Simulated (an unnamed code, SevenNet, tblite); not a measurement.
**Ladder of methods for the equilibrium lattice constant a of 2H MoSe2**

Reference value: 3.289 Å (measured, 300 K, not corrected to a static lattice; as tabulated in arXiv:1605.07067).

```
level (code)            value (Å)  difference (%)
----------------------  ---------  --------------
GFN2-xTB (tblite)           3.336           +1.43
SevenNet-0                  3.327           +1.16
LDA (unnamed code)                3.248           -1.25
PBE (unnamed code)                3.321           +0.97
PBEsol (unnamed code)             3.269           -0.61
revPBE (unnamed code)             3.342           +1.61
PBE-D4 (unnamed code)             3.281           -0.24
PBEsol-D3(BJ) (unnamed code)      3.228           -1.85
rVV10 (unnamed code)              3.356           +2.04
HSE06 (unnamed code)              3.282           -0.21
HSE06-D3(BJ) (unnamed code)       3.231           -1.76
PBE0 (unnamed code)               3.281           -0.24
```

The reference is not for a static lattice or low temperature, so close values are not ranked against it. Off by more than 1.25 %, or 1.75 % on the side where a correction would as a rule narrow the miss (bounds picked here): rVV10 (+2.04 %), PBEsol-D3(BJ) (-1.85 %), HSE06-D3(BJ) (-1.76 %), revPBE (+1.61 %), GFN2-xTB (+1.43 %).

The measured value isn't corrected to a static lattice, so vibrations enter the comparison. The crystal itself was run without spin with LDA, PBE, PBEsol, revPBE, PBE-D4, PBEsol-D3(BJ), rVV10, HSE06, PBE0; a magnetic state was not tried in these runs. GFN2-xTB: the method was fitted mainly to molecules. GFN2-xTB: the run uses a supercell at the zone centre in place of a k mesh. SevenNet-0: it was trained on PBE and PBE+U data, and its layers relax nearly as far apart as PBE's (c of 14.70 Å against 15.04 Å). LDA: LDA has no dispersion term either, though it tends to give short spacings of layers, chains or molecules. PBE, revPBE, HSE06, PBE0: the layers relax far apart (c of 14.6 to 19.0 Å), where the minimum can be shallow. PBE, PBEsol, revPBE, HSE06, PBE0: the cell comes from a level without a dispersion term, which matters for the spacing of layers, chains or molecules. Cutoffs and k meshes differ between the levels. The unnamed code's density-functional and Hartree–Fock values are scalar-relativistic unless marked +SOC, with PAW data made under PBE.

Machine-learned potentials (SevenNet-0) are trained on DFT data: a solid inside that data is no test of them.

Differences are worked out from the printed values.

The unnamed code is a program for electronic structure.
